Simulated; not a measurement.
# Property card for Ru

Ru:
```
Ru
1.0
    2.67466     0.00000     0.00000
   -1.33733     2.31632     0.00000
    0.00000     0.00000     4.22557
Ru
2
Direct
  0.33333   0.66667   0.75000
  0.66667   0.33333   0.25000
```

Space group P6_3/mmc (No. 194), hcp (Mg type); conventional cell a = b = 2.675 Å, c = 4.226 Å, α = β = 90.00°, γ = 120.00°.

Method: plane-wave PAW LDA. Structure relaxed to zero pressure with the same functional. Other levels are named where they apply.

Cell and energy:

```yaml
volume_per_atom: 13.09 Å³
density: 12.82 g/cm³
```

Electronic structure:

```yaml
electronic_character: metallic (no gap)
Density of states at the Fermi level: 0.78 states/eV per atom (mean over ±0.08 eV)
```

Mechanics:

```yaml
Bulk modulus (Birch–Murnaghan fit): 366 GPa
Pressure derivative B′: 4.8
Elastic constants (relaxed ions, GPa): C11 = 659, C12 = 217, C13 = 202, C33 = 739, C44 = 213
mechanical_stability: stable (all eigenvalues of C positive)
hill_bulk_and_shear_moduli: 366 and 225 GPa
Young's modulus: 560 GPa
Poisson's ratio: 0.25
debye_temperature_from_the_elastic_constants: 587 K
```

Measured values beside these (the calculation is for a static lattice, so differences also hold thermal and zero-point effects unless the basis says static lattice):

| quantity | measured | LDA | basis and source |
|---|---|---|---|
| V (Å³/atom) | 13.45 | 13.09 | static lattice; 0 K; as given in K. Lejaeghere, V. Van Speybroeck, G. Van Oost et al., Critical reviews in solid state and materials sciences (2013), arXiv:1204.2733 |
| B₀ (GPa) | 318 | 366 | static lattice; 0 K; zero-point energy and finite temperature contributions removed; as given in Vázquez-Parga, Fernández-Martínez, Viñes, J. Chem. Theory Comput. (2023), doi:10.1021/acs.jctc.3c00612 |
| C11 (GPa) | 563 | 659 | temperature not stated; as given in Michael J. Mehl, Dimitrios A. Papaconstantopoulos, Physical review. B, Condensed matter (1996), arXiv:mtrl-th/9602003 |
| C12 (GPa) | 188 | 217 | temperature not stated; as given in Michael J. Mehl, Dimitrios A. Papaconstantopoulos, Physical review. B, Condensed matter (1996), arXiv:mtrl-th/9602003 |
| C13 (GPa) | 168 | 202 | temperature not stated; as given in Michael J. Mehl, Dimitrios A. Papaconstantopoulos, Physical review. B, Condensed matter (1996), arXiv:mtrl-th/9602003 |
| C33 (GPa) | 624 | 739 | temperature not stated; as given in Michael J. Mehl, Dimitrios A. Papaconstantopoulos, Physical review. B, Condensed matter (1996), arXiv:mtrl-th/9602003 |
| C44 (GPa) | 181 | 213 | temperature not stated; as given in Michael J. Mehl, Dimitrios A. Papaconstantopoulos, Physical review. B, Condensed matter (1996), arXiv:mtrl-th/9602003 |

The cell was relaxed with LDA under the symmetry of its start. The run is not spin-polarised. As this level gives no gap, shear constants depend on the k-mesh and smearing (Fermi–Dirac, 0.1 eV here). Axis ratios of metals converge slowly with the k-mesh, so a and c are less sure than the volume. Spin–orbit coupling is left out wherever it is not named.

Potentials: the later of the program's two PAW sets.
